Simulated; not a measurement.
# BH4 (doublet): PBE, BLYP, r2SCAN, PBE0 over a scan of the distance B1–H4 along a hydrogen transfer, cc-pVDZ

Aim: run BH4 (doublet) with these functionals over a scan of the distance B1–H4 along a hydrogen transfer, and hold them against the top wave-function level at the same points.

Program: an electronic-structure code, Gaussian basis. Level of theory: cc-pVDZ, all electrons in the functionals. These are calculated values, not measurements.

Plan: PBE, BLYP, r2SCAN, PBE0, at 1.110 Å; 1.194 Å; 1.268 Å; 1.343 Å; 1.418 Å; 1.493 Å; 1.568 Å; 1.643 Å; 1.718 Å.

6 further runs of the same task are left out: 6 for a known fault of the program.

## (1) The system

The geometry derives from fragments relaxed apart (PBE0/def2-TZVP) and kept rigid, so it is no stationary point. A hydrogen atom is moved between rigid fragments.

5 atoms, charge 0, spin multiplicity 2.

Atoms are counted from 1 here; the program's logs count them from 0.

Bond lengths: B1–H2 1.193 Å, B1–H3 1.193 Å, B1–H4 1.193 Å. Angles: H2–B1–H3 120.0°, H2–B1–H4 120.0°, H3–B1–H4 120.0°.

No dispersion term is added.

The geometry shown and the zero of energy belong to the point 1.194 Å. The yardstick, FCI, and other wave-function levels (R restricted, U unrestricted, valence and pair active spaces) come from earlier runs.

## (2) PBE, 1.110 Å

The input, in.yaml:

```yaml
crystal:
  periodic: [false, false, false]
  atoms:
    - {symbol: B, position_ang: [-0.161589, 0.000000, 0.000000]}
    - {symbol: H, position_ang: [-0.758322, 1.033571, 0.000000]}
    - {symbol: H, position_ang: [-0.758322, -1.033571, 0.000000]}
    - {symbol: H, position_ang: [0.948411, 0.000000, 0.000000]}
    - {symbol: H, position_ang: [2.301411, 0.000000, 0.000000]}
basis:
  gaussian: {orbitals: cc-pVDZ}
magnetization: {spin_polarized: true, initial_magnetization: 1}
hamiltonian: {xc: {name: PBE}}
output: {orbitals: {seedname: orbitals}}
```

The run is started by

```
$ dft run in.yaml --threads 1 --pin off --events-out ev --progress --plain --max-ram 2816MiB --backend cpu
```

What it wrote:

```text
Functional definition: PBE
  name "PBE"
  cite "Perdew, Burke & Ernzerhof, Phys. Rev. Lett. 77, 3865 (1996) doi:10.1103/PhysRevLett.77.3865"
  parent pbe
  parameter kappa = 0.804
  parameter beta = 0.06672455060314922
  exchange = pbe_x(kappa = kappa, mu = beta*pi^2/3)
  correlation = pbe_c(beta = beta)
386 factors; their error is unknown
mean field evaluation 1: about -734.1605 eV, gradient 1.2e1 eV
mean field evaluation 2: about -734.4996 eV, gradient 1.0e1 eV
mean field evaluation 4: about -735.3732 eV, gradient 1.2e-1 eV
mean field evaluation 8: about -735.3575 eV, gradient 1.1e-2 eV
mean field -735.35751678 eV, -27.0238902984 hartree, gradient 6.0e-5 eV, S^2 0.751390; 0 other end points of the search recorded, 0 dependent functions left out
reference -735.35754938 eV, -27.0238914964 hartree; 5, 4 occupied and 29, 30 virtual orbitals, 386 factors
Total energy: -735.35754938 eV, -27.0238914964 hartree
```

Wall time 0.57 s (1 thread of AMD EPYC 7R13, shared host).

From the report: ⟨S²⟩ of the determinant 0.751 (pure doublet: 0.75).

## (3) PBE, 1.194 Å

The input, in.yaml:

```yaml
crystal:
  periodic: [false, false, false]
  atoms:
    - {symbol: B, position_ang: [-0.167257, 0.000000, 0.000000]}
    - {symbol: H, position_ang: [-0.763990, 1.033571, 0.000000]}
    - {symbol: H, position_ang: [-0.763990, -1.033571, 0.000000]}
    - {symbol: H, position_ang: [1.026208, 0.000000, 0.000000]}
    - {symbol: H, position_ang: [2.295743, 0.000000, 0.000000]}
basis:
  gaussian: {orbitals: cc-pVDZ}
magnetization: {spin_polarized: true, initial_magnetization: 1}
hamiltonian: {xc: {name: PBE}}
output: {orbitals: {seedname: orbitals}}
```

Same command.

What it wrote, shortened:

```text
Functional definition: PBE
  name "PBE"
  cite "Perdew, Burke & Ernzerhof, Phys. Rev. Lett. 77, 3865 (1996) doi:10.1103/PhysRevLett.77.3865"
  parent pbe
[...]
386 factors; their error is unknown
[...]
mean field -735.52987984 eV, -27.0302245239 hartree, gradient 5.1e-5 eV, S^2 0.752035; 0 other end points of the search recorded, 0 dependent functions left out
reference -735.52991237 eV, -27.0302257196 hartree; 5, 4 occupied and 29, 30 virtual orbitals, 386 factors
Total energy: -735.52991237 eV, -27.0302257196 hartree
```

It took 0.43 s on 1 thread of AMD EPYC 7R13, shared host.

From the report: ⟨S²⟩ of the determinant 0.752 (pure doublet: 0.75).

## (4) PBE, 1.268 Å

The input, in.yaml:

```yaml
crystal:
  periodic: [false, false, false]
  atoms:
    - {symbol: B, position_ang: [-0.172318, 0.000000, 0.000000]}
    - {symbol: H, position_ang: [-0.769052, 1.033571, 0.000000]}
    - {symbol: H, position_ang: [-0.769052, -1.033571, 0.000000]}
    - {symbol: H, position_ang: [1.095682, 0.000000, 0.000000]}
    - {symbol: H, position_ang: [2.290682, 0.000000, 0.000000]}
basis:
  gaussian: {orbitals: cc-pVDZ}
magnetization: {spin_polarized: true, initial_magnetization: 1}
hamiltonian: {xc: {name: PBE}}
output: {orbitals: {seedname: orbitals}}
```

Launched as before.

What it wrote, shortened:

```text
Functional definition: PBE
  name "PBE"
  cite "Perdew, Burke & Ernzerhof, Phys. Rev. Lett. 77, 3865 (1996) doi:10.1103/PhysRevLett.77.3865"
  parent pbe
[...]
386 factors; their error is unknown
[...]
mean field -735.56452919 eV, -27.0314978641 hartree, gradient 4.6e-5 eV, S^2 0.752843; 3 other end points of the search recorded, 0 dependent functions left out
reference -735.56456168 eV, -27.0314990581 hartree; 5, 4 occupied and 29, 30 virtual orbitals, 386 factors
Total energy: -735.56456168 eV, -27.0314990581 hartree
```

Run time: 0.82 s. Hardware: 1 thread of AMD EPYC 7R13, shared host.

From the report: ⟨S²⟩ of the determinant 0.753 (pure doublet: 0.75).

From 1.194 Å: -3.3 kJ/mol.

## (5) PBE, 1.343 Å

The input, in.yaml:

```yaml
crystal:
  periodic: [false, false, false]
  atoms:
    - {symbol: B, position_ang: [-0.177412, 0.000000, 0.000000]}
    - {symbol: H, position_ang: [-0.774145, 1.033571, 0.000000]}
    - {symbol: H, position_ang: [-0.774145, -1.033571, 0.000000]}
    - {symbol: H, position_ang: [1.165588, 0.000000, 0.000000]}
    - {symbol: H, position_ang: [2.285588, 0.000000, 0.000000]}
basis:
  gaussian: {orbitals: cc-pVDZ}
magnetization: {spin_polarized: true, initial_magnetization: 1}
hamiltonian: {xc: {name: PBE}}
output: {orbitals: {seedname: orbitals}}
```

Same command.

What it wrote, shortened:

```text
Functional definition: PBE
  name "PBE"
  cite "Perdew, Burke & Ernzerhof, Phys. Rev. Lett. 77, 3865 (1996) doi:10.1103/PhysRevLett.77.3865"
  parent pbe
[...]
386 factors; their error is unknown
[...]
mean field -735.54354751 eV, -27.0307268018 hartree, gradient 6.2e-5 eV, S^2 0.753811; 4 other end points of the search recorded, 0 dependent functions left out
reference -735.54357997 eV, -27.0307279946 hartree; 5, 4 occupied and 29, 30 virtual orbitals, 386 factors
Total energy: -735.54357997 eV, -27.0307279946 hartree
```

It took 1.1 s on 1 thread of AMD EPYC 7R13, shared host.

From the report: ⟨S²⟩ of the determinant 0.754 (pure doublet: 0.75).

From 1.194 Å: -1.3 kJ/mol.

## (6) PBE, 1.418 Å

The input, in.yaml:

```yaml
crystal:
  periodic: [false, false, false]
  atoms:
    - {symbol: B, position_ang: [-0.182505, 0.000000, 0.000000]}
    - {symbol: H, position_ang: [-0.779238, 1.033571, 0.000000]}
    - {symbol: H, position_ang: [-0.779238, -1.033571, 0.000000]}
    - {symbol: H, position_ang: [1.235495, 0.000000, 0.000000]}
    - {symbol: H, position_ang: [2.280495, 0.000000, 0.000000]}
basis:
  gaussian: {orbitals: cc-pVDZ}
magnetization: {spin_polarized: true, initial_magnetization: 1}
hamiltonian: {xc: {name: PBE}}
output: {orbitals: {seedname: orbitals}}
```

Launched as before.

What it wrote, shortened:

```text
Functional definition: PBE
  name "PBE"
  cite "Perdew, Burke & Ernzerhof, Phys. Rev. Lett. 77, 3865 (1996) doi:10.1103/PhysRevLett.77.3865"
  parent pbe
[...]
386 factors; their error is unknown
[...]
mean field -735.50740955 eV, -27.0293987560 hartree, gradient 2.4e-5 eV, S^2 0.754685; 4 other end points of the search recorded, 0 dependent functions left out
reference -735.50744194 eV, -27.0293999463 hartree; 5, 4 occupied and 29, 30 virtual orbitals, 386 factors
Total energy: -735.50744194 eV, -27.0293999463 hartree
```

Wall time 0.79 s (1 thread of AMD EPYC 7R13, shared host).

From the report: ⟨S²⟩ of the determinant 0.755 (pure doublet: 0.75).

From 1.194 Å: +2.2 kJ/mol.

## (7) PBE, 1.493 Å

The input, in.yaml:

```yaml
crystal:
  periodic: [false, false, false]
  atoms:
    - {symbol: B, position_ang: [-0.187598, 0.000000, 0.000000]}
    - {symbol: H, position_ang: [-0.784331, 1.033571, 0.000000]}
    - {symbol: H, position_ang: [-0.784331, -1.033571, 0.000000]}
    - {symbol: H, position_ang: [1.305402, 0.000000, 0.000000]}
    - {symbol: H, position_ang: [2.275402, 0.000000, 0.000000]}
basis:
  gaussian: {orbitals: cc-pVDZ}
magnetization: {spin_polarized: true, initial_magnetization: 1}
hamiltonian: {xc: {name: PBE}}
output: {orbitals: {seedname: orbitals}}
```

Same command.

What it wrote, shortened:

```text
Functional definition: PBE
  name "PBE"
  cite "Perdew, Burke & Ernzerhof, Phys. Rev. Lett. 77, 3865 (1996) doi:10.1103/PhysRevLett.77.3865"
  parent pbe
[...]
386 factors; their error is unknown
[...]
mean field -735.48031167 eV, -27.0284029274 hartree, gradient 2.7e-5 eV, S^2 0.755080; 4 other end points of the search recorded, 0 dependent functions left out
reference -735.48034383 eV, -27.0284041092 hartree; 5, 4 occupied and 29, 30 virtual orbitals, 386 factors
Total energy: -735.48034383 eV, -27.0284041092 hartree
```

It took 0.88 s on 1 thread of AMD EPYC 7R13, shared host.

From the report: ⟨S²⟩ of the determinant 0.755 (pure doublet: 0.75).

From 1.194 Å: +4.8 kJ/mol.

## (8) PBE, 1.568 Å

The input, in.yaml:

```yaml
crystal:
  periodic: [false, false, false]
  atoms:
    - {symbol: B, position_ang: [-0.192691, 0.000000, 0.000000]}
    - {symbol: H, position_ang: [-0.789424, 1.033571, 0.000000]}
    - {symbol: H, position_ang: [-0.789424, -1.033571, 0.000000]}
    - {symbol: H, position_ang: [1.375309, 0.000000, 0.000000]}
    - {symbol: H, position_ang: [2.270309, 0.000000, 0.000000]}
basis:
  gaussian: {orbitals: cc-pVDZ}
magnetization: {spin_polarized: true, initial_magnetization: 1}
hamiltonian: {xc: {name: PBE}}
output: {orbitals: {seedname: orbitals}}
```

The command is unchanged.

What it wrote, shortened:

```text
Functional definition: PBE
  name "PBE"
  cite "Perdew, Burke & Ernzerhof, Phys. Rev. Lett. 77, 3865 (1996) doi:10.1103/PhysRevLett.77.3865"
  parent pbe
[...]
386 factors; their error is unknown
[...]
mean field -735.46438946 eV, -27.0278177970 hartree, gradient 3.0e-5 eV, S^2 0.754782; 4 other end points of the search recorded, 0 dependent functions left out
reference -735.46442106 eV, -27.0278189583 hartree; 5, 4 occupied and 29, 30 virtual orbitals, 386 factors
Total energy: -735.46442106 eV, -27.0278189583 hartree
```

Run time: 1 s. Hardware: 1 thread of AMD EPYC 7R13, shared host.

From the report: ⟨S²⟩ of the determinant 0.755 (pure doublet: 0.75).

From 1.194 Å: +6.3 kJ/mol.

## (9) PBE, 1.643 Å

The input, in.yaml:

```yaml
crystal:
  periodic: [false, false, false]
  atoms:
    - {symbol: B, position_ang: [-0.197784, 0.000000, 0.000000]}
    - {symbol: H, position_ang: [-0.794517, 1.033571, 0.000000]}
    - {symbol: H, position_ang: [-0.794517, -1.033571, 0.000000]}
    - {symbol: H, position_ang: [1.445216, 0.000000, 0.000000]}
    - {symbol: H, position_ang: [2.265216, 0.000000, 0.000000]}
basis:
  gaussian: {orbitals: cc-pVDZ}
magnetization: {spin_polarized: true, initial_magnetization: 1}
hamiltonian: {xc: {name: PBE}}
output: {orbitals: {seedname: orbitals}}
```

Launched as before.

What it wrote, shortened:

```text
Functional definition: PBE
  name "PBE"
  cite "Perdew, Burke & Ernzerhof, Phys. Rev. Lett. 77, 3865 (1996) doi:10.1103/PhysRevLett.77.3865"
  parent pbe
[...]
386 factors; their error is unknown
[...]
mean field -735.43412718 eV, -27.0267056786 hartree, gradient 2.0e-5 eV, S^2 0.753977; 4 other end points of the search recorded, 0 dependent functions left out
reference -735.43415786 eV, -27.0267068060 hartree; 5, 4 occupied and 29, 30 virtual orbitals, 386 factors
Total energy: -735.43415786 eV, -27.0267068060 hartree
```

It took 1 s on 1 thread of AMD EPYC 7R13, shared host.

From the report: ⟨S²⟩ of the determinant 0.754 (pure doublet: 0.75).

From 1.194 Å: +9.2 kJ/mol.

## (10) PBE, 1.718 Å

The input, in.yaml:

```yaml
crystal:
  periodic: [false, false, false]
  atoms:
    - {symbol: B, position_ang: [-0.202877, 0.000000, 0.000000]}
    - {symbol: H, position_ang: [-0.799610, 1.033571, 0.000000]}
    - {symbol: H, position_ang: [-0.799610, -1.033571, 0.000000]}
    - {symbol: H, position_ang: [1.515123, 0.000000, 0.000000]}
    - {symbol: H, position_ang: [2.260123, 0.000000, 0.000000]}
basis:
  gaussian: {orbitals: cc-pVDZ}
magnetization: {spin_polarized: true, initial_magnetization: 1}
hamiltonian: {xc: {name: PBE}}
output: {orbitals: {seedname: orbitals}}
```

The command is unchanged.

What it wrote, shortened:

```text
Functional definition: PBE
  name "PBE"
  cite "Perdew, Burke & Ernzerhof, Phys. Rev. Lett. 77, 3865 (1996) doi:10.1103/PhysRevLett.77.3865"
  parent pbe
[...]
386 factors; their error is unknown
[...]
mean field -735.33208586 eV, -27.0229557294 hartree, gradient 2.8e-5 eV, S^2 0.753080; 4 other end points of the search recorded, 0 dependent functions left out
reference -735.33211546 eV, -27.0229568170 hartree; 5, 4 occupied and 29, 30 virtual orbitals, 386 factors
Total energy: -735.33211546 eV, -27.0229568170 hartree
```

Wall time 0.76 s (1 thread of AMD EPYC 7R13, shared host).

From the report: ⟨S²⟩ of the determinant 0.753 (pure doublet: 0.75).

From 1.194 Å: +19.1 kJ/mol.

## (11) BLYP, 1.110 Å

The input, in.yaml:

```yaml
crystal:
  periodic: [false, false, false]
  atoms:
    - {symbol: B, position_ang: [-0.161589, 0.000000, 0.000000]}
    - {symbol: H, position_ang: [-0.758322, 1.033571, 0.000000]}
    - {symbol: H, position_ang: [-0.758322, -1.033571, 0.000000]}
    - {symbol: H, position_ang: [0.948411, 0.000000, 0.000000]}
    - {symbol: H, position_ang: [2.301411, 0.000000, 0.000000]}
basis:
  gaussian: {orbitals: cc-pVDZ}
magnetization: {spin_polarized: true, initial_magnetization: 1}
hamiltonian: {xc: {name: BLYP}}
```

Same command.

What it wrote, shortened:

```text
Functional definition: BLYP
  name "BLYP"
  cite "Becke, Phys. Rev. A 38, 3098 (1988) doi:10.1103/PhysRevA.38.3098"
  cite "Lee, Yang & Parr, Phys. Rev. B 37, 785 (1988) doi:10.1103/PhysRevB.37.785"
[...]
386 factors; their error is unknown
[...]
mean field -736.27308596 eV, -27.0575368453 hartree, gradient 7.8e-5 eV, S^2 0.751484; 0 other end points of the search recorded, 0 dependent functions left out
reference -736.27337307 eV, -27.0575473965 hartree; 5, 4 occupied and 29, 30 virtual orbitals, 386 factors
Total energy: -736.27337307 eV, -27.0575473965 hartree
```

It took 0.43 s on 1 thread of AMD EPYC 7R13, shared host.

From the report: ⟨S²⟩ of the determinant 0.751 (pure doublet: 0.75).

## (12) BLYP, 1.194 Å

The input, in.yaml:

```yaml
crystal:
  periodic: [false, false, false]
  atoms:
    - {symbol: B, position_ang: [-0.167257, 0.000000, 0.000000]}
    - {symbol: H, position_ang: [-0.763990, 1.033571, 0.000000]}
    - {symbol: H, position_ang: [-0.763990, -1.033571, 0.000000]}
    - {symbol: H, position_ang: [1.026208, 0.000000, 0.000000]}
    - {symbol: H, position_ang: [2.295743, 0.000000, 0.000000]}
basis:
  gaussian: {orbitals: cc-pVDZ}
magnetization: {spin_polarized: true, initial_magnetization: 1}
hamiltonian: {xc: {name: BLYP}}
```

Same command.

What it wrote, shortened:

```text
Functional definition: BLYP
  name "BLYP"
  cite "Becke, Phys. Rev. A 38, 3098 (1988) doi:10.1103/PhysRevA.38.3098"
  cite "Lee, Yang & Parr, Phys. Rev. B 37, 785 (1988) doi:10.1103/PhysRevB.37.785"
[...]
386 factors; their error is unknown
[...]
mean field -736.43925940 eV, -27.0636436063 hartree, gradient 6.6e-5 eV, S^2 0.752054; 0 other end points of the search recorded, 0 dependent functions left out
reference -736.43954627 eV, -27.0636541487 hartree; 5, 4 occupied and 29, 30 virtual orbitals, 386 factors
Total energy: -736.43954627 eV, -27.0636541487 hartree
```

It took 0.52 s on 1 thread of AMD EPYC 7R13, shared host.

From the report: ⟨S²⟩ of the determinant 0.752 (pure doublet: 0.75).

## (13) BLYP, 1.268 Å

The input, in.yaml:

```yaml
crystal:
  periodic: [false, false, false]
  atoms:
    - {symbol: B, position_ang: [-0.172318, 0.000000, 0.000000]}
    - {symbol: H, position_ang: [-0.769052, 1.033571, 0.000000]}
    - {symbol: H, position_ang: [-0.769052, -1.033571, 0.000000]}
    - {symbol: H, position_ang: [1.095682, 0.000000, 0.000000]}
    - {symbol: H, position_ang: [2.290682, 0.000000, 0.000000]}
basis:
  gaussian: {orbitals: cc-pVDZ}
magnetization: {spin_polarized: true, initial_magnetization: 1}
hamiltonian: {xc: {name: BLYP}}
```

Same command.

What it wrote, shortened:

```text
Functional definition: BLYP
  name "BLYP"
  cite "Becke, Phys. Rev. A 38, 3098 (1988) doi:10.1103/PhysRevA.38.3098"
  cite "Lee, Yang & Parr, Phys. Rev. B 37, 785 (1988) doi:10.1103/PhysRevB.37.785"
[...]
386 factors; their error is unknown
[...]
mean field -736.47049478 eV, -27.0647914856 hartree, gradient 1.5e-5 eV, S^2 0.752760; 3 other end points of the search recorded, 0 dependent functions left out
reference -736.47078159 eV, -27.0648020255 hartree; 5, 4 occupied and 29, 30 virtual orbitals, 386 factors
Total energy: -736.47078159 eV, -27.0648020255 hartree
```

Wall time 0.7 s (1 thread of AMD EPYC 7R13, shared host).

From the report: ⟨S²⟩ of the determinant 0.753 (pure doublet: 0.75).

From 1.194 Å: -3.0 kJ/mol.

## (14) BLYP, 1.343 Å

The input, in.yaml:

```yaml
crystal:
  periodic: [false, false, false]
  atoms:
    - {symbol: B, position_ang: [-0.177412, 0.000000, 0.000000]}
    - {symbol: H, position_ang: [-0.774145, 1.033571, 0.000000]}
    - {symbol: H, position_ang: [-0.774145, -1.033571, 0.000000]}
    - {symbol: H, position_ang: [1.165588, 0.000000, 0.000000]}
    - {symbol: H, position_ang: [2.285588, 0.000000, 0.000000]}
basis:
  gaussian: {orbitals: cc-pVDZ}
magnetization: {spin_polarized: true, initial_magnetization: 1}
hamiltonian: {xc: {name: BLYP}}
```

The command is unchanged.

What it wrote, shortened:

```text
Functional definition: BLYP
  name "BLYP"
  cite "Becke, Phys. Rev. A 38, 3098 (1988) doi:10.1103/PhysRevA.38.3098"
  cite "Lee, Yang & Parr, Phys. Rev. B 37, 785 (1988) doi:10.1103/PhysRevB.37.785"
[...]
386 factors; their error is unknown
[...]
mean field -736.44778135 eV, -27.0639567825 hartree, gradient 2.5e-5 eV, S^2 0.753617; 4 other end points of the search recorded, 0 dependent functions left out
reference -736.44806823 eV, -27.0639673251 hartree; 5, 4 occupied and 29, 30 virtual orbitals, 386 factors
Total energy: -736.44806823 eV, -27.0639673251 hartree
```

Wall time 0.85 s (1 thread of AMD EPYC 7R13, shared host).

From the report: ⟨S²⟩ of the determinant 0.754 (pure doublet: 0.75).

From 1.194 Å: -0.8 kJ/mol.

## (15) BLYP, 1.418 Å

The input, in.yaml:

```yaml
crystal:
  periodic: [false, false, false]
  atoms:
    - {symbol: B, position_ang: [-0.182505, 0.000000, 0.000000]}
    - {symbol: H, position_ang: [-0.779238, 1.033571, 0.000000]}
    - {symbol: H, position_ang: [-0.779238, -1.033571, 0.000000]}
    - {symbol: H, position_ang: [1.235495, 0.000000, 0.000000]}
    - {symbol: H, position_ang: [2.280495, 0.000000, 0.000000]}
basis:
  gaussian: {orbitals: cc-pVDZ}
magnetization: {spin_polarized: true, initial_magnetization: 1}
hamiltonian: {xc: {name: BLYP}}
```

Same command.

What it wrote, shortened:

```text
Functional definition: BLYP
  name "BLYP"
  cite "Becke, Phys. Rev. A 38, 3098 (1988) doi:10.1103/PhysRevA.38.3098"
  cite "Lee, Yang & Parr, Phys. Rev. B 37, 785 (1988) doi:10.1103/PhysRevB.37.785"
[...]
386 factors; their error is unknown
[...]
mean field -736.41161610 eV, -27.0626277341 hartree, gradient 2.8e-5 eV, S^2 0.754416; 4 other end points of the search recorded, 0 dependent functions left out
reference -736.41190293 eV, -27.0626382749 hartree; 5, 4 occupied and 29, 30 virtual orbitals, 386 factors
Total energy: -736.41190293 eV, -27.0626382749 hartree
```

Wall time 0.79 s (1 thread of AMD EPYC 7R13, shared host).

From the report: ⟨S²⟩ of the determinant 0.754 (pure doublet: 0.75).

From 1.194 Å: +2.7 kJ/mol.

## (16) BLYP, 1.493 Å

The input, in.yaml:

```yaml
crystal:
  periodic: [false, false, false]
  atoms:
    - {symbol: B, position_ang: [-0.187598, 0.000000, 0.000000]}
    - {symbol: H, position_ang: [-0.784331, 1.033571, 0.000000]}
    - {symbol: H, position_ang: [-0.784331, -1.033571, 0.000000]}
    - {symbol: H, position_ang: [1.305402, 0.000000, 0.000000]}
    - {symbol: H, position_ang: [2.275402, 0.000000, 0.000000]}
basis:
  gaussian: {orbitals: cc-pVDZ}
magnetization: {spin_polarized: true, initial_magnetization: 1}
hamiltonian: {xc: {name: BLYP}}
```

Same command.

What it wrote, shortened:

```text
Functional definition: BLYP
  name "BLYP"
  cite "Becke, Phys. Rev. A 38, 3098 (1988) doi:10.1103/PhysRevA.38.3098"
  cite "Lee, Yang & Parr, Phys. Rev. B 37, 785 (1988) doi:10.1103/PhysRevB.37.785"
[...]
386 factors; their error is unknown
[...]
mean field -736.38647819 eV, -27.0617039328 hartree, gradient 2.7e-5 eV, S^2 0.754809; 4 other end points of the search recorded, 0 dependent functions left out
reference -736.38676415 eV, -27.0617144415 hartree; 5, 4 occupied and 29, 30 virtual orbitals, 386 factors
Total energy: -736.38676415 eV, -27.0617144415 hartree
```

Wall time 1.3 s (1 thread of AMD EPYC 7R13, shared host).

From the report: ⟨S²⟩ of the determinant 0.755 (pure doublet: 0.75).

From 1.194 Å: +5.1 kJ/mol.

## (17) BLYP, 1.568 Å

The input, in.yaml:

```yaml
crystal:
  periodic: [false, false, false]
  atoms:
    - {symbol: B, position_ang: [-0.192691, 0.000000, 0.000000]}
    - {symbol: H, position_ang: [-0.789424, 1.033571, 0.000000]}
    - {symbol: H, position_ang: [-0.789424, -1.033571, 0.000000]}
    - {symbol: H, position_ang: [1.375309, 0.000000, 0.000000]}
    - {symbol: H, position_ang: [2.270309, 0.000000, 0.000000]}
basis:
  gaussian: {orbitals: cc-pVDZ}
magnetization: {spin_polarized: true, initial_magnetization: 1}
hamiltonian: {xc: {name: BLYP}}
```

The command is unchanged.

What it wrote, shortened:

```text
Functional definition: BLYP
  name "BLYP"
  cite "Becke, Phys. Rev. A 38, 3098 (1988) doi:10.1103/PhysRevA.38.3098"
  cite "Lee, Yang & Parr, Phys. Rev. B 37, 785 (1988) doi:10.1103/PhysRevB.37.785"
[...]
386 factors; their error is unknown
[...]
mean field -736.37494886 eV, -27.0612802378 hartree, gradient 2.7e-5 eV, S^2 0.754558; 4 other end points of the search recorded, 0 dependent functions left out
reference -736.37523212 eV, -27.0612906472 hartree; 5, 4 occupied and 29, 30 virtual orbitals, 386 factors
Total energy: -736.37523212 eV, -27.0612906472 hartree
```

It took 0.67 s on 1 thread of AMD EPYC 7R13, shared host.

From the report: ⟨S²⟩ of the determinant 0.755 (pure doublet: 0.75).

From 1.194 Å: +6.2 kJ/mol.

(Part 1 of 3 ends here.)
